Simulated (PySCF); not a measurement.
CH$_{3}$F, charge -1, doublet, at the geometry of the source list (a state made from the parent by changing its charge; the spin is typed, not shown lowest) (in this run its highest filled SCF level lies above zero, so its values depend strongly on the basis, on diffuse functions most of all), with bond 4-1 at 1.6 times its length; BLYP/STO-3G in PySCF.

PySCF was given this input:
```python
from pyscf import gto, scf, dft

mol = gto.Mole()
mol.atom = '''
    C    -0.06860000    0.01030000    0.00720000
    F     1.27240000   -0.19110000   -0.13290000
    H    -0.32610000   -0.14440000    1.05580000
    H    -0.42428000    1.64662000   -0.48480000
    H    -0.58680000   -0.70780000   -0.62980000
'''
mol.basis = 'sto-3g'
mol.charge = -1
mol.spin = 1
mol.verbose = 4
mol.build()

mf = dft.UKS(mol)
mf.xc = 'blyp'
mf.level_shift = 0.5
mf.max_cycle = 100
mf.kernel()
```

### Question
What does PySCF print? Leave out banner, timings and long lists.

### Answer

```
PySCF version 2.14.0

[INPUT] verbose = 4
[INPUT] num. atoms = 5
[INPUT] num. electrons = 19
[INPUT] charge = -1
[INPUT] spin (= nelec alpha-beta = 2S) = 1
[INPUT] symmetry False subgroup None
[INPUT] Mole.unit = angstrom
[INPUT] Symbol           X                Y                Z      unit          X                Y                Z       unit  Magmom
[INPUT]  1 C     -0.068600000000   0.010300000000   0.007200000000 AA   -0.129635212145   0.019464179083   0.013606028097 Bohr   0.0
[INPUT]  2 F      1.272400000000  -0.191100000000  -0.132900000000 AA    2.404487520897  -0.361126662404  -0.251144601955 Bohr   0.0
[INPUT]  3 H     -0.326100000000  -0.144400000000   1.055800000000 AA   -0.616239689221  -0.272876452387   1.995172842316 Bohr   0.0
[INPUT]  4 H     -0.424280000000   1.646620000000  -0.484800000000 AA   -0.801773000130   3.111660831231  -0.916139225189 Bohr   0.0
[INPUT]  5 H     -0.586800000000  -0.707800000000  -0.629800000000 AA   -1.108891289895  -1.337548150967  -1.190149513251 Bohr   0.0

nuclear repulsion = 36.0099186011709
number of shells = 9
number of NR pGTOs = 39
number of NR cGTOs = 13
basis = sto-3g
ecp = {}

******** <class 'pyscf.dft.uks.UKS'> ********
method = UKS
initial guess = minao
damping factor = 0
level_shift factor = 0.5
DIIS = <class 'pyscf.scf.diis.CDIIS'>
diis_start_cycle = 1
diis_space = 8
diis_damp = 0
SCF conv_tol = 1e-09
SCF conv_tol_grad = None
SCF max_cycles = 100
direct_scf = True
direct_scf_tol = 1e-13
number electrons alpha = 10  beta = 9
XC library pyscf.dft.libxc version 7.1.2
    S. Lehtola, C. Steigemann, M. J. T. Oliveira, and M. A. L. Marques,  SoftwareX 7, 1–5 (2018)
XC functionals = blyp
    A. D. Becke,  Phys. Rev. A 38, 3098 (1988)
    C. Lee, W. Yang, and R. G. Parr,  Phys. Rev. B 37, 785 (1988)
    B. Miehlich, A. Savin, H. Stoll, and H. Preuss,  Chem. Phys. Lett. 157, 200 (1989)
radial grids:
    Treutler-Ahlrichs [JCP 102, 346 (1995); DOI:10.1063/1.469408] (M4) radial grids

becke partition: Becke, JCP 88, 2547 (1988); DOI:10.1063/1.454033
pruning grids: <function nwchem_prune>
grids dens level: 3
symmetrized grids: False
atomic radii adjust function: <function treutler_atomic_radii_adjust>
small_rho_cutoff = 0
Set gradient conv threshold to 3.16228e-05
tot grids = 57808
init E= -137.594237192642

cycle= 1 E= -137.313105801256  delta_E= 0.281  |g|= 0.236  |ddm|= 1.94
cycle= 2 E= -137.368938795801  delta_E= -0.0558  |g|= 0.07  |ddm|= 0.463
cycle= 3 E= -137.373230008203  delta_E= -0.00429  |g|= 0.0175  |ddm|= 0.105
cycle= 4 E= -137.373700277387  delta_E= -0.00047  |g|= 0.00921  |ddm|= 0.0405
cycle= 5 E= -137.373831205189  delta_E= -0.000131  |g|= 0.0053  |ddm|= 0.0233
cycle= 6 E= -137.373882018781  delta_E= -5.08e-05  |g|= 0.00353  |ddm|= 0.0153
cycle= 7 E= -137.373905717451  delta_E= -2.37e-05  |g|= 0.0024  |ddm|= 0.0109
cycle= 8 E= -137.373916491327  delta_E= -1.08e-05  |g|= 0.00169  |ddm|= 0.00747
cycle= 9 E= -137.373921735927  delta_E= -5.24e-06  |g|= 0.00118  |ddm|= 0.00514
cycle= 10 E= -137.373924299645  delta_E= -2.56e-06  |g|= 0.000823  |ddm|= 0.00361
cycle= 11 E= -137.373925534693  delta_E= -1.24e-06  |g|= 0.000587  |ddm|= 0.00249
cycle= 12 E= -137.373926155446  delta_E= -6.21e-07  |g|= 0.000414  |ddm|= 0.00175
cycle= 13 E= -137.373926467566  delta_E= -3.12e-07  |g|= 0.000294  |ddm|= 0.00124
cycle= 14 E= -137.373926625287  delta_E= -1.58e-07  |g|= 0.00021  |ddm|= 0.000885
cycle= 15 E= -137.373926705407  delta_E= -8.01e-08  |g|= 0.000148  |ddm|= 0.000627
cycle= 16 E= -137.373926746259  delta_E= -4.09e-08  |g|= 0.000105  |ddm|= 0.000448
cycle= 17 E= -137.373926766988  delta_E= -2.07e-08  |g|= 7.49e-05  |ddm|= 0.00032
cycle= 18 E= -137.373926777553  delta_E= -1.06e-08  |g|= 5.34e-05  |ddm|= 0.000228
cycle= 19 E= -137.373926782964  delta_E= -5.41e-09  |g|= 3.8e-05  |ddm|= 0.000163
cycle= 20 E= -137.373926785728  delta_E= -2.76e-09  |g|= 2.73e-05  |ddm|= 0.000117
cycle= 21 E= -137.373926787155  delta_E= -1.43e-09  |g|= 1.95e-05  |ddm|= 8.37e-05
cycle= 22 E= -137.373926787888  delta_E= -7.33e-10  |g|= 1.39e-05  |ddm|= 6e-05
Extra cycle  E= -137.373926788556  delta_E= -6.68e-10  |g|= 1.02e-05  |ddm|= 0.000162
converged SCF energy = -137.373926788556  <S^2> = 0.75048321  2S+1 = 2.0004831
```
